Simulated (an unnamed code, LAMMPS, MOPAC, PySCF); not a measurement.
Lattice constant a of rock-salt LiF: levels of theory against measurement

Reference value: 3.972 Å (measured, static lattice: zero-point anharmonic expansion removed, our sources range from 3.964 to 3.974; as tabulated in Mejia-Rodriguez and Trickey (2018), arXiv:1807.09216).

```
level (code)                                value (Å)  error (%)
---------------------------------------  ------------  ---------
EIM (LAMMPS)                                    4.018      +1.16
PM3 semi-empirical Hartree-Fock (MOPAC)         4.964        +25
PBE (unnamed code)                                    4.068      +2.42
PBE0-D3(BJ) (unnamed code)                            3.940      -0.81
CCSD(T) (PySCF)                          4.028 ± 0.02      +1.41
```

Once the reference is moved by up to 0.20 % (a margin picked here for doubts on the reference and the settings) and values within 0.10 % count as equal, the nearest can be PBE0-D3(BJ) (-0.81 %), EIM (+1.16 %) or, within its bar, CCSD(T) (+1.41 %). Of all the levels PM3 semi-empirical Hartree-Fock (MOPAC) (+25 %) misses by most. Every ranked level misses the reference by more than 0.5 %.

A ± on a computed value is a rough bar: the spread of its extrapolation, a floor set from checks against published values, or a statistical error. CCSD(T) (PySCF): the Li 1s shell is left uncorrelated, and the bar does not cover what that changes. PM3 semi-empirical Hartree-Fock (MOPAC): the cell moved over 20 % in volume from its start. PM3 semi-empirical Hartree-Fock (MOPAC): the method was fitted mainly to molecules. PM3 semi-empirical Hartree-Fock (MOPAC): the run uses a supercell at the zone centre in place of a k mesh. Cutoffs and k meshes differ between the levels. The unnamed code's density-functional and Hartree–Fock values are scalar-relativistic unless marked +SOC, with PAW data made under PBE.

Empirical potentials (EIM) are fitted to chosen data: where that held the value shown, agreement is built in, and what lay outside the fit can be far off.

Differences are worked out from the printed values.

The unnamed code is an electronic-structure program.
